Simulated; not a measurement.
### Question
SiC (wurtzite, P6_3mc) is relaxed with PBE in a plane-wave PAW code. What lattice parameters of the conventional cell result?

### Answer
a = 3.092 Å, c = 5.074 Å.

### Question
Give the free coordinates with the occupied sites.

### Answer
In one choice of origin and axes:

| atom | site | symmetry | x | y | z |
|---|---|---|---|---|---|
| Si | 2b | 3m. | 0.6667 | 0.3333 | 0.0005 |
| C | 2b | 3m. | 0.3333 | 0.6667 | 0.1247 |

### Question
Is it a metal or does it have a gap at this level?

### Answer
A gap of 2.31 eV, indirect.

Measured, for comparison: gap (eV) 3.33 [temperature not stated; as given in Daiki Deguchi, Kazunori Sato, Hiori Kino et al., Japanese Journal of Applied Physics (2016), arXiv:1512.06930] against 2.31; a (Å) 3.076 [room temperature; as given in Beate Paulus, Fa-Jian Shi, Hermann Stoll, Journal of Physics Condensed Matter (1997), arXiv:cond-mat/9701136] against 3.092; c (Å) 5.048 [room temperature; as given in Beate Paulus, Fa-Jian Shi, Hermann Stoll, Journal of Physics Condensed Matter (1997), arXiv:cond-mat/9701136] against 5.074. The calculation is for a static lattice.

Symmetry was held in the PBE relaxation.

Potentials: the later of the program's two PAW sets.
